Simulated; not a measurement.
# CH4 with CH6Si: superposition error and deformation, part 2 of 3

Gaussian basis. Earlier steps stand in the parts before.

## Step 12: HSE06-D4/def2-TZVPPD

The inputs:

a/in.yaml

```yaml
crystal:
  periodic: [false, false, false]
  atoms:
    - {symbol: C, position_ang: [0.071074, 0.127776, -2.388499]}
    - {symbol: H, position_ang: [-0.928462, 0.560241, -2.416438]}
    - {symbol: H, position_ang: [0.017255, -0.878461, -1.973267]}
    - {symbol: H, position_ang: [0.715749, 0.748544, -1.766480]}
    - {symbol: H, position_ang: [0.477834, 0.081631, -3.398327]}
basis:
  gaussian: {orbitals: "def2-TZVPPD.json"}
hamiltonian: {xc: hse06, dispersion: d4}
```

b/in.yaml

```yaml
crystal:
  periodic: [false, false, false]
  atoms:
    - {symbol: C, position_ang: [0.675975, -0.753652, 1.543524]}
    - {symbol: Si, position_ang: [-0.688552, 0.522219, 1.445210]}
    - {symbol: H, position_ang: [1.097130, -0.949123, 0.555196]}
    - {symbol: H, position_ang: [0.296770, -1.696125, 1.944612]}
    - {symbol: H, position_ang: [1.482295, -0.408408, 2.194382]}
    - {symbol: H, position_ang: [-0.174222, 1.802749, 0.888243]}
    - {symbol: H, position_ang: [-1.246134, 0.796122, 2.797848]}
    - {symbol: H, position_ang: [-1.796910, 0.046787, 0.574095]}
basis:
  gaussian: {orbitals: "def2-TZVPPD.json"}
hamiltonian: {xc: hse06, dispersion: d4}
```

One command serves all of them, each in its own folder.

Command:

```console
$ dft run in.yaml --threads 4 --pin off --events-out ev --progress --plain --max-ram 9574MiB
```

a printed, shortened:

```text
Functional definition: HSE06
  name "HSE06"
  cite "Heyd, Scuseria & Ernzerhof, J. Chem. Phys. 118, 8207 (2003) doi:10.1063/1.1564060"
  cite "Krukau, Vydrov, Izmaylov & Scuseria, J. Chem. Phys. 125, 224106 (2006) doi:10.1063/1.2404663"
  cite "Heyd & Scuseria, J. Chem. Phys. 120, 7274 (2004) doi:10.1063/1.1668634"
  cite "Ernzerhof & Perdew, J. Chem. Phys. 109, 3313 (1998) doi:10.1063/1.476928"
[...]
410 factors; their error is unknown
55 factors; integrals over basis functions are off by at most 2.8e-6 eV
[...]
mean field -1101.30895781 eV, -40.4723577055 hartree, gradient 2.1e-5 eV, S^2 0.000000; 0 other end points of the search recorded, 0 dependent functions left out
reference -1101.30898579 eV, -40.4723587336 hartree; 5, 5 occupied and 100, 100 virtual orbitals, 410 factors
Total energy: -1101.32619565 eV, -40.4729911843 hartree
```

Output in b, shortened:

```text
[... 6 set-up lines as earlier in the session ...]
[...]
850 factors; their error is unknown
99 factors; integrals over basis functions are off by at most 3.6e-6 eV
[...]
mean field -9008.10610326 eV, -331.0417933813 hartree, gradient 4.6e-5 eV, S^2 0.000000; 0 other end points of the search recorded, 0 dependent functions left out
reference -9008.10614308 eV, -331.0417948444 hartree; 13, 13 occupied and 174, 174 virtual orbitals, 850 factors
Total energy: -9008.18390694 eV, -331.0446526135 hartree
```

Times: 0.35 s (a), 1.2 s (b) on 4 threads of Arm Neoverse V1, shared host.

## Step 13: CCSD(T)/def2-TZVPPD

Each input of step 12 (a, b) changes in the same lines:

```diff
-hamiltonian: {xc: hse06, dispersion: d4}
+correlation: {method: ccsd_t}
```

Each run has its own folder and the same command.

Command:

```console
$ dft run in.yaml --threads 4 --pin off --events-out ev --progress --plain --max-ram 9574MiB
```

a printed, shortened:

```text
Functional definition: HF
  name "HF"
  cite "Fock, Z. Phys. 61, 126 (1930) doi:10.1007/BF01340294"
[... 1 set-up line as earlier in the session ...]
[...]
575 factors; integrals over basis functions are off by at most 1.1e-3 eV
[...]
mean field -1094.28990716 eV, -40.2144123518 hartree, gradient 1.3e-6 eV, S^2 0.000000; 0 other end points of the search recorded, 0 dependent functions left out
1 core orbitals not correlated: weight in the atoms' cores, before any rotation towards them, 1.000 or more for the frozen orbitals, at most 0.000 for the correlated occupied ones
reference -1094.28990716 eV, -40.2144123518 hartree; 4, 4 occupied and 100, 100 virtual orbitals, 575 factors
second order -5.39727260 eV of doubles, -0.00000000 eV of singles
cycle   1  -5.78971085 eV  change   -3.9e-1 eV  update   4.3e-2
[...]
cycle   8  -5.95022958 eV  change   -3.8e-6 eV  update   2.6e-6
perturbative correction -0.17214171 eV, -0.0063260913 hartree
Total energy: -1100.41227846 eV, -40.4394053471 hartree
```

Output in b, shortened:

```text
[... 4 set-up lines as earlier in the session ...]
[...]
1025 factors; integrals over basis functions are off by at most 1.1e-3 eV
[...]
mean field -8988.50982468 eV, -330.3216434261 hartree, gradient 2.3e-6 eV, S^2 0.000000; 0 other end points of the search recorded, 0 dependent functions left out
6 core orbitals not correlated: weight in the atoms' cores, before any rotation towards them, 1.000 or more for the frozen orbitals, at most 0.000 for the correlated occupied ones
reference -8988.50982468 eV, -330.3216434261 hartree; 7, 7 occupied and 174, 174 virtual orbitals, 1025 factors
second order -8.68920136 eV of doubles, -0.00000000 eV of singles
cycle   1  -9.43998141 eV  change   -7.5e-1 eV  update   6.4e-2
[...]
cycle   8  -9.75659221 eV  change   -7.0e-6 eV  update   1.4e-5
perturbative correction -0.31205822 eV, -0.0114679279 hartree
Total energy: -8998.57847511 eV, -330.6916595047 hartree
```

Wall times: 0.75 s (a), 11 s (b) on 4 threads of Arm Neoverse V1, shared host; peak memory 1.8 GiB.

## Step 14: Relaxing CH4 alone

File relax-a/in.yaml:

```yaml
crystal:
  periodic: [false, false, false]
  atoms:
    - {symbol: C, position_ang: [0.071074, 0.127776, -2.388499]}
    - {symbol: H, position_ang: [-0.928462, 0.560241, -2.416438]}
    - {symbol: H, position_ang: [0.017255, -0.878461, -1.973267]}
    - {symbol: H, position_ang: [0.715749, 0.748544, -1.766480]}
    - {symbol: H, position_ang: [0.477834, 0.081631, -3.398327]}
basis:
  gaussian: {orbitals: def2-TZVP}
hamiltonian: {xc: pbe0, dispersion: d4}
relax: {f_tol: 0.005, max_steps: 200}
```

Command:

```console
$ dft run in.yaml --threads 4 --pin off --events-out ev --progress --plain --max-ram 9574MiB
```

The log of the run, shortened:

```text
[... 5 set-up lines as earlier in the session ...]
[...]
356 factors; their error is unknown
[...]
mean field -1101.35631914 eV, -40.4740982022 hartree, gradient 4.8e-5 eV, S^2 0.000000; 0 other end points of the search recorded, 0 dependent functions left out
[...]
Atom 1 at    -0.928862     0.560698    -2.417992 Å, force    -0.000227     0.000353    -0.001390 eV/Å
Atom 2 at     0.018799    -0.877665    -1.972097 Å, force     0.001476     0.000959     0.000917 eV/Å
Atom 3 at     0.716015     0.746693    -1.765597 Å, force     0.000124    -0.001874     0.000591 eV/Å
Atom 4 at     0.476767     0.082076    -3.398732 Å, force    -0.000852     0.000359    -0.000402 eV/Å
Dipole moment:    -0.000018     0.000008    -0.000007 e Å
```

Wall time 0.95 s (4 threads of Arm Neoverse V1, shared host).

Relaxation path:

| step | energy from step 1 (eV) | largest force component (eV/Å) |
| --- | --- | --- |
| 1 | 0.0000 | 0.0216 |
| 2 | -0.0001 | 0.0051 |
| 3 | -0.0001 | 0.0117 |
| 4 | -0.0001 | 0.0019 |

Close pairs (by a distance rule), those that changed most:

| bond | before (Å) | after (Å) | change (Å) |
| --- | --- | --- | --- |
| C1–H4 | 1.090 | 1.090 | -0.000 |
| C1–H2 | 1.089 | 1.090 | +0.000 |
| C1–H3 | 1.090 | 1.090 | -0.000 |
| C1–H5 | 1.090 | 1.090 | +0.000 |

## Step 15: Relaxing CH6Si alone

File relax-b/in.yaml:

```yaml
crystal:
  periodic: [false, false, false]
  atoms:
    - {symbol: C, position_ang: [0.675975, -0.753652, 1.543524]}
    - {symbol: Si, position_ang: [-0.688552, 0.522219, 1.445210]}
    - {symbol: H, position_ang: [1.097130, -0.949123, 0.555196]}
    - {symbol: H, position_ang: [0.296770, -1.696125, 1.944612]}
    - {symbol: H, position_ang: [1.482295, -0.408408, 2.194382]}
    - {symbol: H, position_ang: [-0.174222, 1.802749, 0.888243]}
    - {symbol: H, position_ang: [-1.246134, 0.796122, 2.797848]}
    - {symbol: H, position_ang: [-1.796910, 0.046787, 0.574095]}
basis:
  gaussian: {orbitals: def2-TZVP}
hamiltonian: {xc: pbe0, dispersion: d4}
relax: {f_tol: 0.005, max_steps: 200}
```

Command:

```console
$ dft run in.yaml --threads 4 --pin off --events-out ev --progress --plain --max-ram 9574MiB
```

The log of the run:

```text
[... 5 set-up lines as earlier in the session ...]
  parameter a = 0.25
[... 2 set-up lines as earlier in the session ...]
  exchange = (1 - a)*pbe_x(kappa = kappa, mu = beta*pi^2/3) + a*exact_x
[... 1 set-up line as earlier in the session ...]
712 factors; their error is unknown
mean field evaluation 1: about -9003.5071 eV, gradient 4.6e1 eV
mean field evaluation 2: about -9001.7132 eV, gradient 5.0e1 eV
mean field evaluation 4: about -9008.3030 eV, gradient 5.5e-1 eV
mean field evaluation 8: about -9008.3311 eV, gradient 1.3e-2 eV
mean field -9008.33107710 eV, -331.0500610173 hartree, gradient 3.8e-5 eV, S^2 0.000000; 0 other end points of the search recorded, 0 dependent functions left out
the calculation of the forces begins
reference -9008.33110577 eV, -331.0500620709 hartree; 13, 13 occupied and 91, 91 virtual orbitals, 712 factors
relax step   1: F+E_penalty+E_count = -9008.41537892 eV  Δ(F+E_penalty+E_count) = +0.000e0 eV  max|allowed force component| = 2.600e-2 eV/Å  Δτ_max = 0.0000 Å  (21 SCF iters, accepted)
these checks for a lower state are left out or cut short: starts, cluster_reference, orbital_swaps, neighbouring_geometries, increment
712 factors; their error is unknown
mean field evaluation 16: about -9008.3311 eV, gradient 3.1e-5 eV
mean field -9008.33111242 eV, -331.0500623151 hartree, gradient 1.4e-5 eV, S^2 0.000000; 0 other end points of the search recorded, 0 dependent functions left out
the calculation of the forces begins
reference -9008.33114109 eV, -331.0500633688 hartree; 13, 13 occupied and 91, 91 virtual orbitals, 712 factors
relax step   2: F+E_penalty+E_count = -9008.41541565 eV  Δ(F+E_penalty+E_count) = -3.673e-5 eV  max|allowed force component| = 7.683e-3 eV/Å  Δτ_max = 0.0026 Å  (20 SCF iters, accepted)
these checks for a lower state are left out or cut short: starts, cluster_reference, orbital_swaps, neighbouring_geometries, increment
712 factors; their error is unknown
mean field -9008.33112875 eV, -331.0500629155 hartree, gradient 1.2e-5 eV, S^2 0.000000; 0 other end points of the search recorded, 0 dependent functions left out
the calculation of the forces begins
reference -9008.33115743 eV, -331.0500639692 hartree; 13, 13 occupied and 91, 91 virtual orbitals, 712 factors
relax step   3: F+E_penalty+E_count = -9008.41543157 eV  Δ(F+E_penalty+E_count) = -1.592e-5 eV  max|allowed force component| = 4.397e-4 eV/Å  Δτ_max = 0.0039 Å  (19 SCF iters, accepted)
712 factors; their error is unknown
mean field evaluation 32: about -9008.3038 eV, gradient 6.4e-2 eV
mean field -9008.33112875 eV, -331.0500629155 hartree, gradient 2.3e-5 eV, S^2 0.000000; 1 other end points of the search recorded, 0 dependent functions left out
the calculation of the forces begins
reference -9008.33115743 eV, -331.0500639692 hartree; 13, 13 occupied and 91, 91 virtual orbitals, 712 factors
Total energy: -9008.41546024 eV, -331.0531620404 hartree
Atom 0 at     0.675788    -0.753414     1.543933 Å, force     0.000219    -0.000241    -0.000053 eV/Å
Atom 1 at    -0.688536     0.522776     1.447170 Å, force     0.000048    -0.000013     0.000147 eV/Å
Atom 2 at     1.092279    -0.951878     0.553943 Å, force    -0.000372    -0.000180     0.000076 eV/Å
Atom 3 at     0.298080    -1.695067     1.948355 Å, force     0.000129     0.000159     0.000293 eV/Å
Atom 4 at     1.485665    -0.407125     2.189774 Å, force     0.000201     0.000092    -0.000302 eV/Å
Atom 5 at    -0.172924     1.803192     0.891188 Å, force     0.000194     0.000356     0.000148 eV/Å
Atom 6 at    -1.250825     0.795268     2.797740 Å, force    -0.000288    -0.000098     0.000131 eV/Å
Atom 7 at    -1.793176     0.046817     0.571008 Å, force    -0.000131    -0.000075    -0.000440 eV/Å
Dipole moment:     0.126368    -0.118206     0.008955 e Å
```

Run time: 2.5 s. Hardware: 4 threads of Arm Neoverse V1, shared host.

Relaxation path:

| step | energy from step 1 (eV) | largest force component (eV/Å) |
| --- | --- | --- |
| 1 | 0.0000 | 0.0260 |
| 2 | 0.0000 | 0.0077 |
| 3 | -0.0001 | 0.0004 |

Distances of close pairs at the start and the end, largest changes first:

| bond | before (Å) | after (Å) | change (Å) |
| --- | --- | --- | --- |
| Si2–H8 | 1.488 | 1.488 | +0.000 |
| Si2–H7 | 1.488 | 1.488 | -0.000 |
| C1–H3 | 1.092 | 1.092 | +0.000 |
| Si2–H6 | 1.488 | 1.488 | -0.000 |
| C1–H5 | 1.092 | 1.092 | -0.000 |
| C1–Si2 | 1.871 | 1.871 | -0.000 |
| C1–H4 | 1.092 | 1.092 | +0.000 |

## Step 16: PBE-D4/def2-TZVPPD

File free-a/in.yaml:

```yaml
crystal:
  periodic: [false, false, false]
  atoms:
    - {symbol: C, position_ang: [0.070731, 0.127928, -2.388594]}
    - {symbol: H, position_ang: [-0.928862, 0.560698, -2.417992]}
    - {symbol: H, position_ang: [0.018799, -0.877665, -1.972097]}
    - {symbol: H, position_ang: [0.716015, 0.746693, -1.765597]}
    - {symbol: H, position_ang: [0.476767, 0.082076, -3.398732]}
basis:
  gaussian: {orbitals: "def2-TZVPPD.json"}
hamiltonian: {xc: pbe, dispersion: d4}
```

File free-b/in.yaml:

```yaml
crystal:
  periodic: [false, false, false]
  atoms:
    - {symbol: C, position_ang: [0.675788, -0.753414, 1.543933]}
    - {symbol: Si, position_ang: [-0.688536, 0.522776, 1.447170]}
    - {symbol: H, position_ang: [1.092279, -0.951878, 0.553943]}
    - {symbol: H, position_ang: [0.298080, -1.695067, 1.948355]}
    - {symbol: H, position_ang: [1.485665, -0.407125, 2.189774]}
    - {symbol: H, position_ang: [-0.172924, 1.803192, 0.891188]}
    - {symbol: H, position_ang: [-1.250825, 0.795268, 2.797740]}
    - {symbol: H, position_ang: [-1.793176, 0.046817, 0.571008]}
basis:
  gaussian: {orbitals: "def2-TZVPPD.json"}
hamiltonian: {xc: pbe, dispersion: d4}
```

Each run has its own folder and the same command.

Command:

```console
$ dft run in.yaml --threads 4 --pin off --events-out ev --progress --plain --max-ram 9574MiB
```

Log of free-a, shortened:

```text
[... 4 set-up lines as earlier in the session ...]
[...]
410 factors; their error is unknown
[...]
mean field -1101.09035617 eV, -40.4643242432 hartree, gradient 3.2e-5 eV, S^2 0.000000; 0 other end points of the search recorded, 0 dependent functions left out
reference -1101.09038726 eV, -40.4643253858 hartree; 5, 5 occupied and 100, 100 virtual orbitals, 410 factors
Total energy: -1101.11415793 eV, -40.4651989418 hartree
```

free-b printed, shortened:

```text
[... 4 set-up lines as earlier in the session ...]
[...]
833 factors; their error is unknown
[...]
mean field -9007.20870807 eV, -331.0088147164 hartree, gradient 8.0e-5 eV, S^2 0.000000; 0 other end points of the search recorded, 0 dependent functions left out
reference -9007.20875059 eV, -331.0088162787 hartree; 13, 13 occupied and 174, 174 virtual orbitals, 833 factors
Total energy: -9007.31061028 eV, -331.0125595535 hartree
```

They took 0.25 s (free-a), 1 s (free-b) on 4 threads of Arm Neoverse V1, shared host.

## Step 17: r2SCAN-D4/def2-TZVPPD

Each input of step 16 (free-a, free-b) changes in the same lines:

```diff
-hamiltonian: {xc: pbe, dispersion: d4}
+hamiltonian: {xc: r2scan, dispersion: d4}
```

One command serves all of them, each in its own folder.

Command:

```console
$ dft run in.yaml --threads 4 --pin off --events-out ev --progress --plain --max-ram 9574MiB
```

Output in free-a, shortened:

```text
[... 5 set-up lines as earlier in the session ...]
[...]
410 factors; their error is unknown
[...]
mean field -1102.08572752 eV, -40.5009034657 hartree, gradient 3.6e-5 eV, S^2 0.000000; 0 other end points of the search recorded, 0 dependent functions left out
reference -1102.08573509 eV, -40.5009037440 hartree; 5, 5 occupied and 100, 100 virtual orbitals, 410 factors
Total energy: -1102.09138516 eV, -40.5011113802 hartree
```

free-b printed, shortened:

```text
[... 5 set-up lines as earlier in the session ...]
[...]
833 factors; their error is unknown
[...]
mean field -9011.69092323 eV, -331.1735330851 hartree, gradient 6.1e-5 eV, S^2 0.000000; 0 other end points of the search recorded, 0 dependent functions left out
reference -9011.69093530 eV, -331.1735335287 hartree; 13, 13 occupied and 174, 174 virtual orbitals, 833 factors
Total energy: -9011.71488180 eV, -331.1744135464 hartree
```

They took 0.65 s (free-a), 1.8 s (free-b) on 4 threads of Arm Neoverse V1, shared host.

## Step 18: PBE0-D4/def2-TZVPPD

Each input of step 17 (free-a, free-b) changes in the same lines:

```diff
-hamiltonian: {xc: r2scan, dispersion: d4}
+hamiltonian: {xc: pbe0, dispersion: d4}
+output: {orbitals: {seedname: orbitals}}
```

One command serves all of them, each in its own folder.

Command:

```console
$ dft run in.yaml --threads 4 --pin off --events-out ev --progress --plain --max-ram 9574MiB
```

Log of free-a, shortened:

```text
[... 5 set-up lines as earlier in the session ...]
[...]
410 factors; their error is unknown
[...]
mean field -1101.39273913 eV, -40.4754366121 hartree, gradient 1.3e-5 eV, S^2 0.000000; 0 other end points of the search recorded, 0 dependent functions left out
reference -1101.39276028 eV, -40.4754373896 hartree; 5, 5 occupied and 100, 100 virtual orbitals, 410 factors
Total energy: -1101.41185049 eV, -40.4761389416 hartree
```

Output in free-b, shortened:

```text
[... 5 set-up lines as earlier in the session ...]
[...]
850 factors; their error is unknown
[...]
mean field -9008.37662938 eV, -331.0517350327 hartree, gradient 3.6e-5 eV, S^2 0.000000; 0 other end points of the search recorded, 0 dependent functions left out
reference -9008.37665945 eV, -331.0517361377 hartree; 13, 13 occupied and 174, 174 virtual orbitals, 850 factors
Total energy: -9008.46096226 eV, -331.0548342089 hartree
```

Times: 0.3 s (free-a), 1.1 s (free-b) on 4 threads of Arm Neoverse V1, shared host.

## Step 19: B3LYP-D4/def2-TZVPPD

The same edit goes into each in.yaml of step 18 (free-a, free-b):

```diff
-hamiltonian: {xc: pbe0, dispersion: d4}
-output: {orbitals: {seedname: orbitals}}
+hamiltonian: {xc: {name: B3LYP}, dispersion: d4}
```

One command serves all of them, each in its own folder.

Command:

```console
$ dft run in.yaml --threads 4 --pin off --events-out ev --progress --plain --max-ram 9574MiB
```

free-a printed, shortened:

```text
[... 6 set-up lines as earlier in the session ...]
[...]
410 factors; their error is unknown
[...]
mean field -1103.12633120 eV, -40.5391449459 hartree, gradient 2.1e-5 eV, S^2 0.000000; 0 other end points of the search recorded, 0 dependent functions left out
reference -1103.12652091 eV, -40.5391519173 hartree; 5, 5 occupied and 100, 100 virtual orbitals, 410 factors
Total energy: -1103.16433257 eV, -40.5405414705 hartree
```

free-b printed, shortened:

```text
[... 6 set-up lines as earlier in the session ...]
[...]
843 factors; their error is unknown
[...]
mean field -9014.10433851 eV, -331.2622244609 hartree, gradient 3.5e-5 eV, S^2 0.000000; 0 other end points of the search recorded, 0 dependent functions left out
reference -9014.10458898 eV, -331.2622336655 hartree; 13, 13 occupied and 174, 174 virtual orbitals, 843 factors
Total energy: -9014.26901932 eV, -331.2682763689 hartree
```

They took 0.35 s (free-a), 1.3 s (free-b) on 4 threads of Arm Neoverse V1, shared host.

## Step 20: wB97X-V/def2-TZVPPD

The same edit goes into each in.yaml of step 19 (free-a, free-b):

```diff
-hamiltonian: {xc: {name: B3LYP}, dispersion: d4}
+hamiltonian: {xc: {name: wB97X-V}}
```

The same command starts each run, in its folder.

Command:

```console
$ dft run in.yaml --threads 4 --pin off --events-out ev --progress --plain --max-ram 9574MiB
```

free-a printed, shortened:

```text
[... 5 set-up lines as earlier in the session ...]
[...]
      + integral(e_c_pw_opposite_spin*poly(b97_u_opposite, cos0, cos1)) + vv10(b, c)
410 factors; their error is unknown
151 factors; integrals over basis functions are off by at most 1.7e-5 eV
[...]
mean field -1102.51116497 eV, -40.5165380037 hartree, gradient 3.2e-5 eV, S^2 0.000000; 0 other end points of the search recorded, 0 dependent functions left out
reference -1102.51116365 eV, -40.5165379553 hartree; 5, 5 occupied and 100, 100 virtual orbitals, 410 factors
Total energy: -1102.51116365 eV, -40.5165379553 hartree
```

free-b printed, shortened:

```text
[... 5 set-up lines as earlier in the session ...]
[...]
      + integral(e_c_pw_opposite_spin*poly(b97_u_opposite, cos0, cos1)) + vv10(b, c)
843 factors; their error is unknown
273 factors; integrals over basis functions are off by at most 1.3e-5 eV
[...]
mean field -9011.67583107 eV, -331.1729784587 hartree, gradient 2.6e-5 eV, S^2 0.000000; 0 other end points of the search recorded, 0 dependent functions left out
reference -9011.67582906 eV, -331.1729783848 hartree; 13, 13 occupied and 174, 174 virtual orbitals, 843 factors
Total energy: -9011.67582906 eV, -331.1729783848 hartree
```

Wall times: 0.9 s (free-a), 3.2 s (free-b) on 4 threads of Arm Neoverse V1, shared host.

## Step 21: wB97M-V/def2-TZVPPD

Each input of step 20 (free-a, free-b) changes in the same lines:

```diff
-hamiltonian: {xc: {name: wB97X-V}}
+hamiltonian: {xc: {name: wB97M-V}}
```

One command serves all of them, each in its own folder.

Command:

```console
$ dft run in.yaml --threads 4 --pin off --events-out ev --progress --plain --max-ram 9574MiB
```

Log of free-a, shortened:

```text
[... 5 set-up lines as earlier in the session ...]
  # Of w^i u^j: cxij and so on, Table III.
[...]
  gx(w, u) = 1 - cx + cx01*u + cx10*w
[...]
      + integral(e_c_pw_mod_opposite_spin*gos(b97_w_opposite, b97_u_opposite)) + vv10(b, c)
410 factors; their error is unknown
151 factors; integrals over basis functions are off by at most 1.7e-5 eV
[...]
mean field -1101.86666338 eV, -40.4928530071 hartree, gradient 2.5e-5 eV, S^2 0.000000; 0 other end points of the search recorded, 0 dependent functions left out
reference -1101.86669609 eV, -40.4928542091 hartree; 5, 5 occupied and 100, 100 virtual orbitals, 410 factors
Total energy: -1101.86669609 eV, -40.4928542091 hartree
```

free-b printed, shortened:

```text
[... 5 set-up lines as earlier in the session ...]
  # Of w^i u^j: cxij and so on, Table III.
[...]
  gx(w, u) = 1 - cx + cx01*u + cx10*w
[...]
      + integral(e_c_pw_mod_opposite_spin*gos(b97_w_opposite, b97_u_opposite)) + vv10(b, c)
838 factors; their error is unknown
273 factors; integrals over basis functions are off by at most 1.3e-5 eV
[...]
mean field -9011.52361629 eV, -331.1673846684 hartree, gradient 1.2e-5 eV, S^2 0.000000; 0 other end points of the search recorded, 0 dependent functions left out
reference -9011.52366788 eV, -331.1673865645 hartree; 13, 13 occupied and 174, 174 virtual orbitals, 838 factors
Total energy: -9011.52366788 eV, -331.1673865645 hartree
```

They took 0.9 s (free-a), 3.9 s (free-b) on 4 threads of Arm Neoverse V1, shared host.

(Part 2 of 3 ends here.)
